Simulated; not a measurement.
# Property card for Nb3Sn

Nb3Sn:
```
CELL_PARAMETERS angstrom
      5.25835     0.00000     0.00000
      0.00000     5.25835     0.00000
      0.00000     0.00000     5.25835
ATOMIC_POSITIONS crystal
  Nb 0.25000 0.00000 0.50000
  Nb 0.75000 0.00000 0.50000
  Nb 0.50000 0.75000 0.00000
  Nb 0.50000 0.25000 0.00000
  Nb 0.00000 0.50000 0.75000
  Nb 0.00000 0.50000 0.25000
  Sn 0.00000 0.00000 0.00000
  Sn 0.50000 0.50000 0.50000
```

Space group Pm-3n (No. 223), A15 (Cr3Si type); conventional cell a = b = c = 5.258 Å, α = β = γ = 90.00°.

Method: the unnamed program at the PBEsol level (PAW). Structure relaxed to zero pressure with the same functional. Other levels are named where they apply.

### Cell and energy

```yaml
volume_per_atom: 18.17 Å³
density: 9.08 g/cm³
Formation energy from the elements (no fitted shifts): -0.21 eV/atom
```

### Electronic structure

```yaml
electronic_character: metallic (no gap)
Density of states at the Fermi level: 2.1 states/eV per atom (mean over ±0.08 eV)
Gap with spin–orbit coupling: none (metallic)
```

### Mechanics

```yaml
Bulk modulus (Birch–Murnaghan fit): 176 GPa
Pressure derivative B′: 4.2
Elastic constants (relaxed ions, GPa): C11 = 272, C12 = 129, C44 = 33.7
mechanical_stability: stable (all eigenvalues of C positive)
hill_bulk_and_shear_moduli: 177 and 45.7 GPa
Young's modulus: 126 GPa
Poisson's ratio: 0.38
debye_temperature_from_the_elastic_constants: 287 K
```

### Phonons

```yaml
highest_zone_centre_frequency: 209 cm⁻¹
zone_centre_stability: no imaginary mode at Γ
```

Measured values beside these (the calculation is for a static lattice, so differences also hold thermal and zero-point effects unless the basis says static lattice):

| quantity | measured | PBEsol | basis and source |
|---|---|---|---|
| a (Å) | 5.289 | 5.258 | temperature not stated; as given in arXiv:2406.00817 |
| B₀ (GPa) | 165 | 176 | 0 K or low temperature; 4 K; as given in Z. W. Lu, Barry M. Klein, Physical Review Letters (1997), arXiv:cond-mat/9704251 |
| K_Hill (GPa) | 160 | 177 | room temperature; 300 K; as given in Z. W. Lu, Barry M. Klein, Physical Review Letters (1997), arXiv:cond-mat/9704251 |
| C44 (GPa) | 39.6 | 33.7 | room temperature; 300 K; as given in Z. W. Lu, Barry M. Klein, Physical Review Letters (1997), arXiv:cond-mat/9704251 |
| ΔH_f (eV/atom) | -0.16 | -0.21 | room temperature; 298 K; as given in Amanda Wang, Ryan Kingsbury, Matthew McDermott et al., Scientific Reports (2021), doi:10.1038/s41598-021-94550-5 |

The cell was relaxed with PBEsol under the symmetry of its start. No spin polarisation was allowed. As this level gives no gap, shear constants depend on the k-mesh and smearing (Fermi–Dirac, 0.1 eV here). As this level gives no gap, phonon frequencies hold no LO–TO term and depend on the k-mesh and smearing (Fermi–Dirac, 0.1 eV here). The references are the lowest solids computed at this level, not always the standard phases. Scalar-relativistic: spin–orbit coupling is off unless named, which matters more the heavier the elements.

Potentials: the earlier of the program's two PAW sets. The files were generated under PBE; for other functionals the program regenerates the frozen cores, and for LDA and PBEsol the local potential too.
